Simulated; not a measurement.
**C₄H₅N: single points with varied inputs**

Aim: run C₄H₅N under a spread of inputs, and see what each costs and gives.

Method: the settings change from run to run; program: unnamed code, Gaussian basis.

## Step 1: The molecule

The structure was relaxed beforehand with PBE0-D4 in a triple-zeta def2 set.

SMILES `CC1=CC=N1`, 10 atoms, charge 0, spin multiplicity 1.

Atoms are counted from 1 here; the program's logs count them from 0.

Bond lengths: C1–C2 1.460 Å, C1–H6 1.096 Å, C1–H7 1.091 Å, C1–H8 1.095 Å, C2–C3 1.331 Å, C2–N5 1.553 Å, C3–C4 1.528 Å, C3–H9 1.080 Å, C4–N5 1.277 Å, C4–H10 1.090 Å. Angles: C2–C1–H6 109.9°, C2–C1–H7 111.5°, C2–C1–H8 109.9°, H6–C1–H7 109.4°, H6–C1–H8 106.5°, H7–C1–H8 109.5°, C1–C2–C3 141.4°, C1–C2–N5 125.0°, C3–C2–N5 93.6°, C2–C3–C4 84.3°, C2–C3–H9 136.8°, C4–C3–H9 139.0°, C3–C4–N5 97.1°, C3–C4–H10 135.9°, N5–C4–H10 127.0°, C2–N5–C4 85.0°.

Geometry (Å):

```tsv
atom	x (Å)	y (Å)	z (Å)
C1	-1.4281	-0.5985	0.0053
C2	-0.0818	-0.0338	-0.0212
C3	1.0073	0.0945	0.7337
C4	1.5704	0.8395	-0.4751
N5	0.5392	0.7313	-1.2210
H6	-2.1674	0.1921	-0.1638
H7	-1.6358	-1.0927	0.9550
H8	-1.5476	-1.3162	-0.8137
H9	1.3163	-0.1995	1.7262
H10	2.5105	1.3321	-0.7225
```

## Step 2: B97/def2-mTZVP

Options: the search for lower states set to full.

File in.yaml:

```yaml
crystal:
  periodic: [false, false, false]
  atoms:
    - {symbol: C, position_ang: [-1.428066, -0.598503, 0.005292]}
    - {symbol: C, position_ang: [-0.081775, -0.033785, -0.021244]}
    - {symbol: C, position_ang: [1.007254, 0.094542, 0.733712]}
    - {symbol: C, position_ang: [1.570442, 0.839547, -0.475079]}
    - {symbol: N, position_ang: [0.539241, 0.731287, -1.221006]}
    - {symbol: H, position_ang: [-2.167355, 0.192104, -0.163845]}
    - {symbol: H, position_ang: [-1.635757, -1.092731, 0.955026]}
    - {symbol: H, position_ang: [-1.547598, -1.316201, -0.813665]}
    - {symbol: H, position_ang: [1.316264, -0.199536, 1.726172]}
    - {symbol: H, position_ang: [2.510550, 1.332074, -0.722463]}
basis:
  gaussian: {orbitals: def2-mTZVP}
hamiltonian: {xc: {name: B97}}
scf: {lower_state_search: full}
```

Started as:

```console
$ dft run in.yaml --threads 2 --pin off --events-out ev --progress --plain --max-ram 4352MiB
```

What it wrote:

```text
Functional definition: B97
  name "B97"
  cite "Becke, J. Chem. Phys. 107, 8554 (1997) doi:10.1063/1.475007"
  parameter cx = 0.1943
  parameter cx0 = 0.8094
  parameter cx1 = 0.5073
  parameter cx2 = 0.7481
  parameter css0 = 0.1737
  parameter css1 = 2.3487
  parameter css2 = -2.4868
  parameter cos0 = 0.9454
  parameter cos1 = 0.7471
  parameter cos2 = -4.5961
  exchange = spin_sum(e_x_unif_s*poly(b97_u_x, cx0, cx1, cx2)) + cx*exact_x
  correlation = spin_sum(e_c_pw_same_spin*poly(b97_u_same, css0, css1, css2))
      + integral(e_c_pw_opposite_spin*poly(b97_u_opposite, cos0, cos1, cos2))
1094 factors; their error is unknown
mean field evaluation 1: about -5706.9951 eV, gradient 6.1e1 eV
mean field evaluation 2: about -5701.4701 eV, gradient 7.6e1 eV
mean field evaluation 4: about -5715.4905 eV, gradient 4.5e0 eV
mean field evaluation 8: about -5715.5357 eV, gradient 2.6e-1 eV
mean field evaluation 16: about -5715.5031 eV, gradient 1.7e-4 eV
mean field -5715.50312667 eV, -210.0408657978 hartree, gradient 7.7e-5 eV, S^2 0.000000; 0 other end points of the search recorded, 0 dependent functions left out
reference -5715.50315126 eV, -210.0408667016 hartree; 18, 18 occupied and 92, 92 virtual orbitals, 1094 factors
Total energy: -5715.50315126 eV, -210.0408667016 hartree
```

It took 3.9 s on 2 threads of Arm Neoverse V1, shared host.

## Step 3: wB97X-V/aug-cc-pVTZ

in.yaml, as its differences from that of step 2:

```diff
@@ -14,4 +14,4 @@
 basis:
-  gaussian: {orbitals: def2-mTZVP}
-hamiltonian: {xc: {name: B97}}
-scf: {lower_state_search: full}
+  gaussian: {orbitals: aug-cc-pVTZ}
+hamiltonian: {xc: {name: wB97X-V}}
+output: {forces: true}
```

Launched as before.

What it wrote, cut to the lines that bear on the results:

```text
Functional definition: wB97X-V
  name "wB97X-V"
  cite "Mardirossian & Head-Gordon, Phys. Chem. Chem. Phys. 16, 9904 (2014) doi:10.1039/C3CP54374A"
  cite "Becke, J. Chem. Phys. 107, 8554 (1997) doi:10.1063/1.475007"
  cite "Vydrov & Van Voorhis, J. Chem. Phys. 133, 244103 (2010) doi:10.1063/1.3521275"
[...]
      + integral(e_c_pw_opposite_spin*poly(b97_u_opposite, cos0, cos1)) + vv10(b, c)
1313 factors; their error is unknown
514 factors; integrals over basis functions are off by at most 3.0e-5 eV
[...]
mean field -5716.12156460 eV, -210.0635929727 hartree, gradient 7.8e-5 eV, S^2 0.000000; 0 other end points of the search recorded, 0 dependent functions left out
[...]
reference -5716.12156151 eV, -210.0635928593 hartree; 18, 18 occupied and 327, 327 virtual orbitals, 1313 factors
Total energy: -5716.12156151 eV, -210.0635928593 hartree
Atom 0 at    -1.428066    -0.598503     0.005292 Å, force    -0.379792    -0.136667    -0.045519 eV/Å
Atom 1 at    -0.081775    -0.033785    -0.021244 Å, force     0.292239     0.114388     0.020497 eV/Å
Atom 2 at     1.007254     0.094542     0.733712 Å, force    -0.101277    -0.078237     0.078388 eV/Å
Atom 3 at     1.570442     0.839547    -0.475079 Å, force     0.246641     0.131574    -0.068542 eV/Å
Atom 4 at     0.539241     0.731287    -1.221006 Å, force    -0.091781    -0.023993    -0.031219 eV/Å
Atom 5 at    -2.167355     0.192104    -0.163845 Å, force     0.016981     0.005363     0.017784 eV/Å
Atom 6 at    -1.635757    -1.092731     0.955026 Å, force     0.000177    -0.007330     0.018356 eV/Å
Atom 7 at    -1.547598    -1.316201    -0.813665 Å, force     0.020949    -0.005325     0.014621 eV/Å
Atom 8 at     1.316264    -0.199536     1.726172 Å, force     0.008501     0.004275    -0.000719 eV/Å
Atom 9 at     2.510550     1.332074    -0.722463 Å, force    -0.012637    -0.004048    -0.003646 eV/Å
Dipole moment:     0.019439    -0.167687     0.414844 e Å
```

It took 29 s on 2 threads of Arm Neoverse V1, shared host; peak memory 1.1 GiB.

Largest force 0.406 eV/Å, dipole 2.15 D.

## Step 4: SVWN5/STO-3G

Set apart from the defaults: a point charge of 2.00 e beside it.

in.yaml, as its differences from that of step 3:

```diff
@@ -14,4 +14,3 @@
 basis:
-  gaussian: {orbitals: aug-cc-pVTZ}
-hamiltonian: {xc: {name: wB97X-V}}
-output: {forces: true}
+  gaussian: {orbitals: STO-3G, point_charges: [{charge: 2.00, position_ang: [7.233, -0.259, 0.637]}]}
+hamiltonian: {xc: {name: SVWN5}}
```

Launched as before.

What it wrote:

```text
Functional definition: SVWN5
  name "SVWN5"
  cite "Dirac, Proc. Camb. Phil. Soc. 26, 376 (1930) doi:10.1017/S0305004100016108"
  cite "Slater, Phys. Rev. 81, 385 (1951) doi:10.1103/PhysRev.81.385"
  cite "Vosko, Wilk & Nusair, Can. J. Phys. 58, 1200 (1980) doi:10.1139/p80-159"
  exchange = slater_x
  correlation = vwn5_c
420 factors; integrals over basis functions are off by at most 3.9e-5 eV
mean field evaluation 1: about -5591.0925 eV, gradient 2.5e1 eV
mean field evaluation 2: about -5577.2001 eV, gradient 7.0e1 eV
mean field evaluation 4: about -5592.9920 eV, gradient 4.0e0 eV
mean field evaluation 8: about -5592.8776 eV, gradient 4.2e-2 eV
mean field -5592.87758281 eV, -205.5344601798 hartree, gradient 2.1e-5 eV, S^2 0.000000; 0 other end points of the search recorded, 0 dependent functions left out
reference -5592.87760415 eV, -205.5344609641 hartree; 18, 18 occupied and 12, 12 virtual orbitals, 420 factors
Total energy: -5592.87760415 eV, -205.5344609641 hartree
```

It took 0.4 s on 2 threads of Arm Neoverse V1, shared host.

## Step 5: SPW92/aug-cc-pVDZ

in.yaml, as its differences from that of step 4:

```diff
@@ -14,3 +14,3 @@
 basis:
-  gaussian: {orbitals: STO-3G, point_charges: [{charge: 2.00, position_ang: [7.233, -0.259, 0.637]}]}
-hamiltonian: {xc: {name: SVWN5}}
+  gaussian: {orbitals: aug-cc-pVDZ}
+hamiltonian: {xc: {name: SPW92}}
```

Launched as before.

What it wrote:

```text
Functional definition: SPW92
  name "SPW92"
  cite "Dirac, Proc. Camb. Phil. Soc. 26, 376 (1930) doi:10.1017/S0305004100016108"
  cite "Slater, Phys. Rev. 81, 385 (1951) doi:10.1103/PhysRev.81.385"
  cite "Perdew & Wang, Phys. Rev. B 45, 13244 (1992) doi:10.1103/PhysRevB.45.13244"
  exchange = slater_x
  correlation = pw_c
1464 factors; their error is unknown
mean field evaluation 1: about -5650.3773 eV, gradient 7.5e1 eV
mean field evaluation 2: about -5620.1418 eV, gradient 1.3e2 eV
mean field evaluation 4: about -5664.1854 eV, gradient 1.7e1 eV
mean field evaluation 8: about -5664.8356 eV, gradient 1.6e-1 eV
mean field evaluation 16: about -5664.7762 eV, gradient 1.8e-4 eV
mean field -5664.77623537 eV, -208.1766869267 hartree, gradient 3.7e-5 eV, S^2 0.000000; 0 other end points of the search recorded, 0 dependent functions left out
reference -5664.77631825 eV, -208.1766899724 hartree; 18, 18 occupied and 142, 142 virtual orbitals, 1464 factors
Total energy: -5664.77631825 eV, -208.1766899724 hartree
```

Run time: 1.6 s. Hardware: 2 threads of Arm Neoverse V1, shared host.

## Step 6: B3LYP/def2-mTZVPP

Set apart from the defaults: multiplicity 3, coordinates scaled by 1.25, D3(BJ) with three-body dispersion, the search for lower states set to light.

File in.yaml:

```yaml
crystal:
  periodic: [false, false, false]
  atoms:
    - {symbol: C, position_ang: [-1.785083, -0.748129, 0.006615]}
    - {symbol: C, position_ang: [-0.102219, -0.042231, -0.026555]}
    - {symbol: C, position_ang: [1.259067, 0.118178, 0.917140]}
    - {symbol: C, position_ang: [1.963053, 1.049433, -0.593848]}
    - {symbol: N, position_ang: [0.674052, 0.914109, -1.526258]}
    - {symbol: H, position_ang: [-2.709194, 0.240130, -0.204806]}
    - {symbol: H, position_ang: [-2.044696, -1.365913, 1.193782]}
    - {symbol: H, position_ang: [-1.934497, -1.645252, -1.017081]}
    - {symbol: H, position_ang: [1.645330, -0.249420, 2.157715]}
    - {symbol: H, position_ang: [3.138187, 1.665093, -0.903079]}
basis:
  gaussian: {orbitals: def2-mTZVPP}
magnetization: {spin_polarized: true, initial_magnetization: 2}
hamiltonian: {xc: {name: B3LYP}, dispersion: d3bjatm}
scf: {lower_state_search: light}
output: {forces: true}
```

Same command.

What it wrote, cut to the lines that bear on the results:

```text
Functional definition: B3LYP
  name "B3LYP"
  cite "Stephens, Devlin, Chabalowski & Frisch, J. Phys. Chem. 98, 11623 (1994) doi:10.1021/j100096a001"
  cite "Becke, Phys. Rev. A 38, 3098 (1988) doi:10.1103/PhysRevA.38.3098"
  cite "Lee, Yang & Parr, Phys. Rev. B 37, 785 (1988) doi:10.1103/PhysRevB.37.785"
  cite "Vosko, Wilk & Nusair, Can. J. Phys. 58, 1200 (1980) doi:10.1139/p80-159"
[...]
1163 factors; integrals over basis functions are off by at most 8.3e-4 eV
[...]
mean field -5706.09326792 eV, -209.6950598672 hartree, gradient 7.1e-6 eV, S^2 2.015635; 6 other end points of the search recorded, 0 dependent functions left out
[...]
reference -5706.09352201 eV, -209.6950692048 hartree; 19, 17 occupied and 106, 108 virtual orbitals, 1163 factors
Total energy: -5706.40280019 eV, -209.7064349681 hartree
Atom 0 at    -1.785083    -0.748129     0.006615 Å, force    -0.580869    -0.125835    -0.252036 eV/Å
Atom 1 at    -0.102219    -0.042231    -0.026555 Å, force     0.814422     0.921917    -1.380473 eV/Å
Atom 2 at     1.259067     0.118178     0.917140 Å, force     0.183852     1.388668    -3.093336 eV/Å
Atom 3 at     1.963053     1.049433    -0.593848 Å, force    -2.937191    -1.284261     0.177677 eV/Å
Atom 4 at     0.674052     0.914109    -1.526258 Å, force     2.909100    -1.873604     7.239576 eV/Å
Atom 5 at    -2.709194     0.240130    -0.204806 Å, force     3.185588    -3.155605     0.768799 eV/Å
Atom 6 at    -2.044696    -1.365913     1.193782 Å, force     1.016578     2.091459    -3.888984 eV/Å
Atom 7 at    -1.934497    -1.645252    -1.017081 Å, force     0.679453     2.948586     3.399405 eV/Å
Atom 8 at     1.645330    -0.249420     2.157715 Å, force    -1.326344     1.194791    -4.101174 eV/Å
Atom 9 at     3.138187     1.665093    -0.903079 Å, force    -3.944590    -2.106119     1.130547 eV/Å
Dipole moment:    -0.020138    -0.221372     0.502799 e Å
```

It took 9.5 s on 2 threads of Arm Neoverse V1, shared host; peak memory 0.31 GiB.

Largest force 8.024 eV/Å, dipole 2.64 D, ⟨S²⟩ 2.016.

## Step 7: LC-wPBE/def2-TZVP

File in.yaml:

```yaml
crystal:
  periodic: [false, false, false]
  atoms:
    - {symbol: C, position_ang: [-1.428066, -0.598503, 0.005292]}
    - {symbol: C, position_ang: [-0.081775, -0.033785, -0.021244]}
    - {symbol: C, position_ang: [1.007254, 0.094542, 0.733712]}
    - {symbol: C, position_ang: [1.570442, 0.839547, -0.475079]}
    - {symbol: N, position_ang: [0.539241, 0.731287, -1.221006]}
    - {symbol: H, position_ang: [-2.167355, 0.192104, -0.163845]}
    - {symbol: H, position_ang: [-1.635757, -1.092731, 0.955026]}
    - {symbol: H, position_ang: [-1.547598, -1.316201, -0.813665]}
    - {symbol: H, position_ang: [1.316264, -0.199536, 1.726172]}
    - {symbol: H, position_ang: [2.510550, 1.332074, -0.722463]}
basis:
  gaussian: {orbitals: def2-TZVP}
hamiltonian: {xc: {name: LC-wPBE}}
output: {forces: true}
```

Same command.

What it wrote, cut to the lines that bear on the results:

```text
Functional definition: LC-wPBE
  name "LC-wPBE"
  cite "Vydrov & Scuseria, J. Chem. Phys. 125, 234109 (2006) doi:10.1063/1.2409292"
  cite "Heyd & Scuseria, J. Chem. Phys. 120, 7274 (2004) doi:10.1063/1.1668634"
  cite "Ernzerhof & Perdew, J. Chem. Phys. 109, 3313 (1998) doi:10.1063/1.476928"
  cite "Perdew, Burke & Ernzerhof, Phys. Rev. Lett. 77, 3865 (1996) doi:10.1103/PhysRevLett.77.3865"
  parent pbe
[...]
1095 factors; their error is unknown
343 factors; integrals over basis functions are off by at most 1.8e-5 eV
[...]
mean field -5713.86867727 eV, -209.9808008904 hartree, gradient 3.6e-5 eV, S^2 0.000000; 0 other end points of the search recorded, 0 dependent functions left out
[...]
reference -5713.86867728 eV, -209.9808008906 hartree; 18, 18 occupied and 167, 167 virtual orbitals, 1095 factors
Total energy: -5713.86867728 eV, -209.9808008906 hartree
Atom 0 at    -1.428066    -0.598503     0.005292 Å, force    -0.244945    -0.076809    -0.055561 eV/Å
Atom 1 at    -0.081775    -0.033785    -0.021244 Å, force     0.580520     0.239678     0.006155 eV/Å
Atom 2 at     1.007254     0.094542     0.733712 Å, force    -0.356492    -0.002562    -0.347893 eV/Å
Atom 3 at     1.570442     0.839547    -0.475079 Å, force    -0.252793    -0.036326    -0.157659 eV/Å
Atom 4 at     0.539241     0.731287    -1.221006 Å, force     0.198099    -0.142077     0.528168 eV/Å
Atom 5 at    -2.167355     0.192104    -0.163845 Å, force     0.078281    -0.052514     0.034299 eV/Å
Atom 6 at    -1.635757    -1.092731     0.955026 Å, force     0.013908     0.027294    -0.049130 eV/Å
Atom 7 at    -1.547598    -1.316201    -0.813665 Å, force     0.036104     0.048908     0.079337 eV/Å
Atom 8 at     1.316264    -0.199536     1.726172 Å, force    -0.000999     0.019837    -0.046485 eV/Å
Atom 9 at     2.510550     1.332074    -0.722463 Å, force    -0.051681    -0.025429     0.008769 eV/Å
Dipole moment:     0.019678    -0.166157     0.411452 e Å
```

Run time: 3.6 s. Hardware: 2 threads of Arm Neoverse V1, shared host; peak memory 0.26 GiB.

Largest force 0.628 eV/Å, dipole 2.13 D.

## Step 8: PBEsol/def2-mTZVPP

Options: multiplicity 3, D3(BJ) dispersion.

in.yaml, as its differences from that of step 7:

```diff
@@ -14,4 +14,4 @@
 basis:
-  gaussian: {orbitals: def2-TZVP}
-hamiltonian: {xc: {name: LC-wPBE}}
-output: {forces: true}
+  gaussian: {orbitals: def2-mTZVPP}
+magnetization: {spin_polarized: true, initial_magnetization: 2}
+hamiltonian: {xc: {name: PBEsol}, dispersion: d3bj}
```

Launched as before.

What it wrote:

```text
Functional definition: PBEsol
  name "PBEsol"
  cite "Perdew et al., Phys. Rev. Lett. 100, 136406 (2008) doi:10.1103/PhysRevLett.100.136406"
  cite "Perdew, Burke & Ernzerhof, Phys. Rev. Lett. 77, 3865 (1996) doi:10.1103/PhysRevLett.77.3865"
  parent pbesol
  exchange = pbesol_x
  correlation = pbesol_c
1180 factors; their error is unknown
mean field evaluation 1: about -5673.9616 eV, gradient 4.7e1 eV
mean field evaluation 2: about -5659.9544 eV, gradient 7.0e1 eV
mean field evaluation 4: about -5684.2929 eV, gradient 1.1e1 eV
mean field evaluation 8: about -5684.8265 eV, gradient 6.0e-2 eV
mean field evaluation 16: about -5684.7972 eV, gradient 1.2e-4 eV
mean field -5684.79720659 eV, -208.9124440481 hartree, gradient 6.5e-5 eV, S^2 2.002978; 1 other end points of the search recorded, 0 dependent functions left out
reference -5684.79724120 eV, -208.9124453200 hartree; 19, 17 occupied and 106, 108 virtual orbitals, 1180 factors
Total energy: -5684.86270005 eV, -208.9148508886 hartree
```

Run time: 2.9 s. Hardware: 2 threads of Arm Neoverse V1, shared host.

⟨S²⟩ 2.003.

## Step 9: PBE/x2c-TZVPPall

This run has the search for lower states set to full.

in.yaml, as its differences from that of step 8:

```diff
@@ -14,4 +14,5 @@
 basis:
-  gaussian: {orbitals: def2-mTZVPP}
-magnetization: {spin_polarized: true, initial_magnetization: 2}
-hamiltonian: {xc: {name: PBEsol}, dispersion: d3bj}
+  gaussian: {orbitals: x2c-TZVPPall}
+hamiltonian: {xc: {name: PBE}}
+scf: {lower_state_search: full}
+output: {forces: true}
```

Same command.

What it wrote, cut to the lines that bear on the results:

```text
Functional definition: PBE
  name "PBE"
  cite "Perdew, Burke & Ernzerhof, Phys. Rev. Lett. 77, 3865 (1996) doi:10.1103/PhysRevLett.77.3865"
  parent pbe
[...]
1170 factors; their error is unknown
[...]
mean field -5713.17051517 eV, -209.9551439063 hartree, gradient 1.8e-5 eV, S^2 0.000000; 0 other end points of the search recorded, 0 dependent functions left out
[...]
reference -5713.17055529 eV, -209.9551453809 hartree; 18, 18 occupied and 207, 207 virtual orbitals, 1170 factors
Total energy: -5713.17055529 eV, -209.9551453809 hartree
Relativity: scalar
Atom 0 at    -1.428066    -0.598503     0.005292 Å, force     0.087287     0.022341     0.029147 eV/Å
Atom 1 at    -0.081775    -0.033785    -0.021244 Å, force    -0.543156    -0.248594     0.064247 eV/Å
Atom 2 at     1.007254     0.094542     0.733712 Å, force     0.390480     0.009944     0.348566 eV/Å
Atom 3 at     1.570442     0.839547    -0.475079 Å, force     0.567282     0.081730     0.359740 eV/Å
Atom 4 at     0.539241     0.731287    -1.221006 Å, force    -0.488928     0.204605    -0.955030 eV/Å
Atom 5 at    -2.167355     0.192104    -0.163845 Å, force    -0.179743     0.146333    -0.050310 eV/Å
Atom 6 at    -1.635757    -1.092731     0.955026 Å, force    -0.058099    -0.104252     0.188657 eV/Å
Atom 7 at    -1.547598    -1.316201    -0.813665 Å, force    -0.058781    -0.148062    -0.175807 eV/Å
Atom 8 at     1.316264    -0.199536     1.726172 Å, force     0.066770    -0.078498     0.250648 eV/Å
Atom 9 at     2.510550     1.332074    -0.722463 Å, force     0.216888     0.114452    -0.059858 eV/Å
Dipole moment:    -0.014910    -0.163976     0.372812 e Å
```

Run time: 3.8 s. Hardware: 2 threads of Arm Neoverse V1, shared host.

Largest force 1.092 eV/Å, dipole 1.96 D.

## Step 10: CAM-B3LYP/STO-3G

Set apart from the defaults: D3(BJ) dispersion.

in.yaml, as its differences from that of step 9:

```diff
@@ -14,5 +14,3 @@
 basis:
-  gaussian: {orbitals: x2c-TZVPPall}
-hamiltonian: {xc: {name: PBE}}
-scf: {lower_state_search: full}
-output: {forces: true}
+  gaussian: {orbitals: STO-3G}
+hamiltonian: {xc: {name: CAM-B3LYP}, dispersion: d3bj}
```

The command is unchanged.

What it wrote, cut to the lines that bear on the results:

```text
Functional definition: CAM-B3LYP
  name "CAM-B3LYP"
  cite "Yanai, Tew & Handy, Chem. Phys. Lett. 393, 51 (2004) doi:10.1016/j.cplett.2004.06.011"
  cite "Iikura, Tsuneda, Yanai & Hirao, J. Chem. Phys. 115, 3540 (2001) doi:10.1063/1.1383587"
  cite "Becke, Phys. Rev. A 38, 3098 (1988) doi:10.1103/PhysRevA.38.3098"
  cite "Lee, Yang & Parr, Phys. Rev. B 37, 785 (1988) doi:10.1103/PhysRevB.37.785"
  cite "Vosko, Wilk & Nusair, Can. J. Phys. 58, 1200 (1980) doi:10.1139/p80-159"
[...]
  # Exact exchange under (alpha + beta erf(omega r))/r, Becke's under what is left of 1/r.
[...]
420 factors; integrals over basis functions are off by at most 3.9e-5 eV
155 factors; integrals over basis functions are off by at most 2.5e-6 eV
[...]
mean field -5640.62731465 eV, -207.2892304588 hartree, gradient 2.0e-5 eV, S^2 0.000000; 0 other end points of the search recorded, 0 dependent functions left out
reference -5640.62740399 eV, -207.2892337420 hartree; 18, 18 occupied and 12, 12 virtual orbitals, 420 factors
Total energy: -5640.76055490 eV, -207.2941269476 hartree
```

It took 0.65 s on 2 threads of Arm Neoverse V1, shared host.

## Step 11: The runs in one table

```tsv
level	charge	multiplicity	geometry	functions	energy (eV)	time
B97/def2-mTZVP	0	1	relaxed	110	-5715.503	3.9 s
wB97X-V/aug-cc-pVTZ	0	1	relaxed	345	-5716.122	29 s
SVWN5/STO-3G	0	1	relaxed, point charge	30	-5592.878	0.4 s
SPW92/aug-cc-pVDZ	0	1	relaxed	160	-5664.776	1.6 s
B3LYP/def2-mTZVPP	0	3	scaled	125	-5706.403	9.5 s
LC-wPBE/def2-TZVP	0	1	relaxed	185	-5713.869	3.6 s
PBEsol/def2-mTZVPP	0	3	relaxed	125	-5684.863	2.9 s
PBE/x2c-TZVPPall	0	1	relaxed	225	-5713.171	3.8 s
CAM-B3LYP/STO-3G	0	1	relaxed	30	-5640.761	0.65 s
```

## Step 12: Outcome

```
                                         quantity                      value
                                             runs                          9
                                         quickest        SVWN5/STO-3G, 0.4 s
                                          slowest  wB97X-V/aug-cc-pVTZ, 29 s
spread of total energies, same state and geometry                    75.4 eV
                  dipole, same state and geometry             1.96 to 2.15 D
```

What this shows: wB97X-V/aug-cc-pVTZ took 71 times as long as SVWN5/STO-3G. The jobs differ in tasks and options as well as level. Total energies at one charge and spin differ by 75 eV between levels, so only differences within one level mean anything. At the PBE0-D4/def2-TZVP geometry and in the same state, runs without warnings or point charges leave forces up to 1.09 eV/Å (PBE/x2c-TZVPPall). At that geometry and state the dipole changes by 10 % between the lowest and highest value.
